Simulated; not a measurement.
**Al2HO (doublet): correlated methods under varied settings**

What do other methods and options give for Al2HO (doublet) at this geometry, and how long do they take?

Computed with an electronic-structure code, Gaussian basis. Level: the settings change from run to run.

17 further runs of the same task are left out: 5 that didn't finish, 12 set aside as unsound or not needed.

## (1) What is computed

The geometry is a PBE0/def2-TZVP stationary point (not a proven minimum) of the parent state, kept for this charge and spin.

4 atoms, charge 0, spin multiplicity 2.

Atoms are counted from 1 here; the program's logs count them from 0.

Bond lengths: Al1–O2 1.691 Å, Al1–H4 1.610 Å, O2–Al3 1.688 Å. Angles: O2–Al1–H4 116.0°, Al1–O2–Al3 173.6°.

## (2) CCSD(T)/cc-pVDZ

in.yaml reads:

```yaml
crystal:
  periodic: [false, false, false]
  atoms:
    - {symbol: Al, position_ang: [0.000000, -0.111408, 1.648884]}
    - {symbol: O, position_ang: [0.000000, 0.054822, -0.034166]}
    - {symbol: Al, position_ang: [0.000000, 0.031868, -1.721810]}
    - {symbol: H, position_ang: [0.000000, 1.258991, 2.494483]}
basis:
  gaussian: {orbitals: cc-pVDZ}
magnetization: {spin_polarized: false, initial_magnetization: 1}
hamiltonian: {xc: {name: PBE}}
correlation: {method: ccsd_t, electrons: valence}
```

Started as:

```sh
$ dft run in.yaml --threads 1 --pin off --events-out ev --progress --plain --max-ram 2393MiB
```

The log of the run:

```text
Functional definition: PBE
  name "PBE"
  cite "Perdew, Burke & Ernzerhof, Phys. Rev. Lett. 77, 3865 (1996) doi:10.1103/PhysRevLett.77.3865"
  parent pbe
  parameter kappa = 0.804
  parameter beta = 0.06672455060314922
  exchange = pbe_x(kappa = kappa, mu = beta*pi^2/3)
  correlation = pbe_c(beta = beta)
533 factors; integrals over basis functions are off by at most 1.0e-3 eV
mean field evaluation 1: about -15238.9980 eV, gradient 6.9e1 eV
mean field evaluation 2: about -15238.9980 eV, gradient 6.9e1 eV
mean field evaluation 4: about -15245.2984 eV, gradient 3.2e1 eV
mean field evaluation 8: about -15248.3617 eV, gradient 4.7e-1 eV
mean field evaluation 16: about -15248.3603 eV, gradient 3.6e-4 eV
mean field evaluation 32: about -15154.1958 eV, gradient 8.3e1 eV
mean field -15248.36026803 eV, -560.3669041404 hartree, gradient 3.5e-6 eV, S^2 0.750000; 1 other end points of the search recorded, 0 dependent functions left out
mean field evaluation 64: about -15220.4707 eV, gradient 1.3e0 eV
11 core orbitals not correlated: weight in the atoms' cores, before any rotation towards them, 1.000 or more for the frozen orbitals, at most 0.000 for the correlated occupied ones
reference -15219.81910700 eV, -559.3180358185 hartree; 7, 6 occupied and 37, 38 virtual orbitals, 533 factors
second order -8.13675622 eV of doubles, -0.49506664 eV of singles
cycle   1  -8.18191729 eV  change    4.4e-1 eV  update   1.3e-1
cycle   2  -8.56336465 eV  change   -3.8e-1 eV  update   6.4e-2
cycle   3  -8.70861654 eV  change   -1.5e-1 eV  update   1.8e-2
cycle   4  -8.70825623 eV  change    3.6e-4 eV  update   5.3e-3
cycle   5  -8.70992554 eV  change   -1.7e-3 eV  update   2.1e-3
cycle   6  -8.71019117 eV  change   -2.7e-4 eV  update   7.7e-4
cycle   7  -8.71005135 eV  change    1.4e-4 eV  update   3.7e-4
cycle   8  -8.71020487 eV  change   -1.5e-4 eV  update   1.4e-4
cycle   9  -8.71023599 eV  change   -3.1e-5 eV  update   5.9e-5
cycle  10  -8.71020634 eV  change    3.0e-5 eV  update   2.6e-5
cycle  11  -8.71021151 eV  change   -5.2e-6 eV  update   1.4e-5
perturbative correction -0.28315117 eV, -0.0104056137 hartree
Total energy: -15228.81246969 eV, -559.6485358012 hartree
```

Run time: 3.8 s. Hardware: 1 thread of Arm Neoverse V2, shared host.

From the report: correlation -8.9934 eV; T1 0.026; largest double amplitude 0.10. The orbitals are Kohn-Sham ones, so correlation energy and T1 don't compare with those on Hartree-Fock orbitals.

## (3) HF/6-31G

in.yaml: that of step 2 with these lines changed.

```diff
@@ -8,5 +8,5 @@
 basis:
-  gaussian: {orbitals: cc-pVDZ}
+  gaussian: {orbitals: 6-31G}
 magnetization: {spin_polarized: false, initial_magnetization: 1}
-hamiltonian: {xc: {name: PBE}}
-correlation: {method: ccsd_t, electrons: valence}
+hamiltonian: {xc: hf}
+output: {forces: true, orbitals: {seedname: orbitals}}
```

Launched as before.

The log of the run:

```text
Functional definition: HF
  name "HF"
  cite "Fock, Z. Phys. 61, 126 (1930) doi:10.1007/BF01340294"
  parent pbe
  exchange = exact_x
  correlation = 0
385 factors; integrals over basis functions are off by at most 1.5e-4 eV
mean field evaluation 1: about -15213.9161 eV, gradient 4.5e1 eV
mean field evaluation 2: about -15213.9259 eV, gradient 4.5e1 eV
mean field evaluation 4: about -15218.5430 eV, gradient 3.0e0 eV
mean field evaluation 8: about -15218.6175 eV, gradient 1.5e-4 eV
mean field -15218.61749476 eV, -559.2738773829 hartree, gradient 2.0e-5 eV, S^2 0.750000; 0 other end points of the search recorded, 0 dependent functions left out
the calculation of the forces begins
reference -15218.61749476 eV, -559.2738773829 hartree; 18, 17 occupied and 19, 20 virtual orbitals, 385 factors
Total energy: -15218.61749476 eV, -559.2738773829 hartree
Atom 0 at     0.000000    -0.111408     1.648884 Å, force    -0.000000     0.067327     0.536067 eV/Å
Atom 1 at     0.000000     0.054822    -0.034166 Å, force    -0.000000    -0.198509    -0.023227 eV/Å
Atom 2 at     0.000000     0.031868    -1.721810 Å, force     0.000000     0.079596    -0.665038 eV/Å
Atom 3 at     0.000000     1.258991     2.494483 Å, force    -0.000000     0.051585     0.152197 eV/Å
Dipole moment:    -0.000000    -0.195202     0.183884 e Å
```

Wall time 0.36 s (1 thread of Arm Neoverse V2, shared host).

## (4) CCSD(T) on UHF/STO-3G

in.yaml: that of step 3 with these lines changed.

```diff
@@ -8,5 +8,5 @@
 basis:
-  gaussian: {orbitals: 6-31G}
-magnetization: {spin_polarized: false, initial_magnetization: 1}
-hamiltonian: {xc: hf}
-output: {forces: true, orbitals: {seedname: orbitals}}
+  gaussian: {orbitals: STO-3G}
+magnetization: {spin_polarized: true, initial_magnetization: 1}
+correlation: {method: ccsd_t, electrons: outside_noble_gas, diis_vectors: 12}
+scf: {omitted_lower_state_checks: [cluster_reference]}
```

Same command.

The log of the run:

```text
Functional definition: HF
  name "HF"
  cite "Fock, Z. Phys. 61, 126 (1930) doi:10.1007/BF01340294"
  parent pbe
  exchange = exact_x
  correlation = 0
these checks for a lower state are left out or cut short: cluster_reference
273 factors; integrals over basis functions are off by at most 3.4e-5 eV
mean field evaluation 1: about -15028.0051 eV, gradient 2.1e1 eV
mean field evaluation 2: about -15028.0467 eV, gradient 2.1e1 eV
mean field evaluation 4: about -15031.8031 eV, gradient 2.0e0 eV
mean field evaluation 8: about -15031.8961 eV, gradient 7.2e-4 eV
mean field -15031.89429154 eV, -552.4119262300 hartree, gradient 2.5e-6 eV, S^2 0.759954; 0 other end points of the search recorded, 0 dependent functions left out
11 core orbitals not correlated: weight in the atoms' cores, before any rotation towards them, 1.000 or more for the frozen orbitals, at most 0.000 for the correlated occupied ones
reference -15031.89429154 eV, -552.4119262300 hartree; 7, 6 occupied and 6, 7 virtual orbitals, 273 factors
second order -2.54301332 eV of doubles, -0.00000000 eV of singles
cycle   1  -2.63661004 eV  change   -9.4e-2 eV  update   1.3e-1
cycle   2  -2.94747895 eV  change   -3.1e-1 eV  update   4.6e-2
cycle   3  -3.06355638 eV  change   -1.2e-1 eV  update   2.7e-2
cycle   4  -3.06890217 eV  change   -5.3e-3 eV  update   5.8e-3
cycle   5  -3.06945188 eV  change   -5.5e-4 eV  update   2.9e-3
cycle   6  -3.06951262 eV  change   -6.1e-5 eV  update   1.5e-3
cycle   7  -3.06943109 eV  change    8.2e-5 eV  update   5.5e-4
cycle   8  -3.06970224 eV  change   -2.7e-4 eV  update   2.9e-4
cycle   9  -3.06977725 eV  change   -7.5e-5 eV  update   1.1e-4
cycle  10  -3.06975593 eV  change    2.1e-5 eV  update   5.4e-5
cycle  11  -3.06972221 eV  change    3.4e-5 eV  update   2.4e-5
cycle  12  -3.06972916 eV  change   -6.9e-6 eV  update   1.3e-5
perturbative correction -0.23730699 eV, -0.0087208710 hartree
Total energy: -15035.20132768 eV, -552.5334575668 hartree
Checks for a lower state left out: cluster_reference
```

Wall time 0.27 s (1 thread of Arm Neoverse V2, shared host).

From the report: ⟨S²⟩ of the determinant 0.760 (pure doublet: 0.75); correlation -3.3070 eV; T1 0.028; largest double amplitude 0.08.

## (5) CCSD(T)/cc-pVDZ

in.yaml reads:

```yaml
crystal:
  periodic: [false, false, false]
  atoms:
    - {symbol: Al, position_ang: [0.000000, -0.111408, 1.648884]}
    - {symbol: O, position_ang: [0.000000, 0.054822, -0.034166]}
    - {symbol: Al, position_ang: [0.000000, 0.031868, -1.721810]}
    - {symbol: H, position_ang: [0.000000, 1.258991, 2.494483]}
basis:
  gaussian: {orbitals: cc-pVDZ}
magnetization: {spin_polarized: false, initial_magnetization: 1}
hamiltonian: {xc: {name: PBE}}
correlation: {method: ccsd_t, electrons: outside_noble_gas}
output: {forces: true}
```

The command is unchanged.

The log of the run:

```text
Functional definition: PBE
  name "PBE"
  cite "Perdew, Burke & Ernzerhof, Phys. Rev. Lett. 77, 3865 (1996) doi:10.1103/PhysRevLett.77.3865"
  parent pbe
  parameter kappa = 0.804
  parameter beta = 0.06672455060314922
  exchange = pbe_x(kappa = kappa, mu = beta*pi^2/3)
  correlation = pbe_c(beta = beta)
533 factors; integrals over basis functions are off by at most 1.0e-3 eV
mean field evaluation 1: about -15238.9980 eV, gradient 6.9e1 eV
mean field evaluation 2: about -15238.9980 eV, gradient 6.9e1 eV
mean field evaluation 4: about -15245.2984 eV, gradient 3.2e1 eV
mean field evaluation 8: about -15248.3617 eV, gradient 4.7e-1 eV
mean field evaluation 16: about -15248.3603 eV, gradient 3.6e-4 eV
mean field evaluation 32: about -15154.1958 eV, gradient 8.3e1 eV
mean field -15248.36026803 eV, -560.3669041404 hartree, gradient 3.5e-6 eV, S^2 0.750000; 1 other end points of the search recorded, 0 dependent functions left out
mean field evaluation 64: about -15220.4707 eV, gradient 1.3e0 eV
11 core orbitals not correlated: weight in the atoms' cores, before any rotation towards them, 1.000 or more for the frozen orbitals, at most 0.000 for the correlated occupied ones
reference -15219.81910700 eV, -559.3180358185 hartree; 7, 6 occupied and 37, 38 virtual orbitals, 533 factors
second order -8.13675622 eV of doubles, -0.49506664 eV of singles
cycle   1  -8.18191735 eV  change    4.4e-1 eV  update   1.3e-1
cycle   2  -8.56336469 eV  change   -3.8e-1 eV  update   6.4e-2
cycle   3  -8.70861652 eV  change   -1.5e-1 eV  update   1.8e-2
cycle   4  -8.70825608 eV  change    3.6e-4 eV  update   5.3e-3
cycle   5  -8.70992554 eV  change   -1.7e-3 eV  update   2.1e-3
cycle   6  -8.71019118 eV  change   -2.7e-4 eV  update   7.7e-4
cycle   7  -8.71005119 eV  change    1.4e-4 eV  update   3.7e-4
cycle   8  -8.71020502 eV  change   -1.5e-4 eV  update   1.4e-4
cycle   9  -8.71023603 eV  change   -3.1e-5 eV  update   5.9e-5
cycle  10  -8.71020633 eV  change    3.0e-5 eV  update   2.6e-5
cycle  11  -8.71021161 eV  change   -5.3e-6 eV  update   1.4e-5
cycle  12  -8.71020749 eV  change    4.1e-6 eV  update   7.0e-6
cycle  13  -8.71020890 eV  change   -1.4e-6 eV  update   3.4e-6
cycle  14  -8.71021140 eV  change   -2.5e-6 eV  update   1.6e-6
perturbative correction -0.28315062 eV, -0.0104055935 hartree
the calculation of the forces begins
Total energy: -15228.81246902 eV, -559.6485357767 hartree
Atom 0 at     0.000000    -0.111408     1.648884 Å, force    -0.000000    -0.099254     1.458524 eV/Å
Atom 1 at     0.000000     0.054822    -0.034166 Å, force    -0.000000     0.086752     0.082985 eV/Å
Atom 2 at     0.000000     0.031868    -1.721810 Å, force    -0.000000    -0.007409    -1.625339 eV/Å
Atom 3 at     0.000000     1.258991     2.494483 Å, force     0.000000     0.019912     0.083830 eV/Å
Dipole moment:    -0.000000    -0.101197     0.060688 e Å
```

It took 9 s on 1 thread of Arm Neoverse V2, shared host.

From the report: correlation -8.9934 eV; T1 0.026; largest double amplitude 0.10. The orbitals are Kohn-Sham ones, so correlation energy and T1 don't compare with those on Hartree-Fock orbitals.

## (6) CCSD(T) on ROHF/cc-pVDZ

in.yaml: that of step 5 with these lines changed.

```diff
@@ -10,4 +10,4 @@
 magnetization: {spin_polarized: false, initial_magnetization: 1}
-hamiltonian: {xc: {name: PBE}}
 correlation: {method: ccsd_t, electrons: outside_noble_gas}
+scf: {lower_state_search: off}
 output: {forces: true}
```

Same command.

The log of the run:

```text
Functional definition: HF
  name "HF"
  cite "Fock, Z. Phys. 61, 126 (1930) doi:10.1007/BF01340294"
  parent pbe
  exchange = exact_x
  correlation = 0
these checks for a lower state are left out or cut short: starts, cluster_reference, orbital_swaps, neighbouring_geometries, increment
533 factors; integrals over basis functions are off by at most 1.0e-3 eV
mean field evaluation 1: about -15215.8845 eV, gradient 4.5e1 eV
mean field evaluation 2: about -15215.8894 eV, gradient 4.5e1 eV
mean field evaluation 4: about -15220.5286 eV, gradient 2.8e0 eV
mean field evaluation 8: about -15220.6183 eV, gradient 1.2e-1 eV
mean field -15220.61850846 eV, -559.3474132800 hartree, gradient 2.5e-6 eV, S^2 0.750000; 0 other end points of the search recorded, 0 dependent functions left out
11 core orbitals not correlated: weight in the atoms' cores, before any rotation towards them, 1.000 or more for the frozen orbitals, at most 0.000 for the correlated occupied ones
reference -15220.61850846 eV, -559.3474132800 hartree; 7, 6 occupied and 37, 38 virtual orbitals, 533 factors
second order -7.46618183 eV of doubles, -0.01700385 eV of singles
cycle   1  -7.66194569 eV  change   -1.8e-1 eV  update   1.1e-1
cycle   2  -7.98305389 eV  change   -3.2e-1 eV  update   4.0e-2
cycle   3  -8.10991991 eV  change   -1.3e-1 eV  update   2.5e-2
cycle   4  -8.10483022 eV  change    5.1e-3 eV  update   7.1e-3
cycle   5  -8.10651874 eV  change   -1.7e-3 eV  update   3.5e-3
cycle   6  -8.10787747 eV  change   -1.4e-3 eV  update   1.4e-3
cycle   7  -8.10767286 eV  change    2.0e-4 eV  update   5.7e-4
cycle   8  -8.10785186 eV  change   -1.8e-4 eV  update   2.0e-4
cycle   9  -8.10795389 eV  change   -1.0e-4 eV  update   8.4e-5
cycle  10  -8.10791801 eV  change    3.6e-5 eV  update   3.7e-5
cycle  11  -8.10793273 eV  change   -1.5e-5 eV  update   2.1e-5
cycle  12  -8.10793039 eV  change    2.3e-6 eV  update   1.1e-5
cycle  13  -8.10793418 eV  change   -3.8e-6 eV  update   6.4e-6
cycle  14  -8.10793621 eV  change   -2.0e-6 eV  update   3.1e-6
cycle  15  -8.10793522 eV  change    9.9e-7 eV  update   1.2e-6
perturbative correction -0.21944166 eV, -0.0080643324 hartree
the calculation of the forces begins
mean field evaluation 16: about -15220.6138 eV, gradient 4.4e-2 eV
Total energy: -15228.94588534 eV, -559.6534387361 hartree
Atom 0 at     0.000000    -0.111408     1.648884 Å, force    -0.000000    -0.091136     1.445296 eV/Å
Atom 1 at     0.000000     0.054822    -0.034166 Å, force     0.000000     0.084643     0.077570 eV/Å
Atom 2 at     0.000000     0.031868    -1.721810 Å, force     0.000000    -0.007249    -1.603453 eV/Å
Atom 3 at     0.000000     1.258991     2.494483 Å, force     0.000000     0.013742     0.080587 eV/Å
Dipole moment:    -0.000000    -0.101378     0.061156 e Å
Checks for a lower state left out: starts, cluster_reference, orbital_swaps, neighbouring_geometries, increment
```

Wall time 5 s (1 thread of Arm Neoverse V2, shared host).

From the report: correlation -8.3274 eV; T1 0.024; largest double amplitude 0.09.

[end of part 1 of 2]
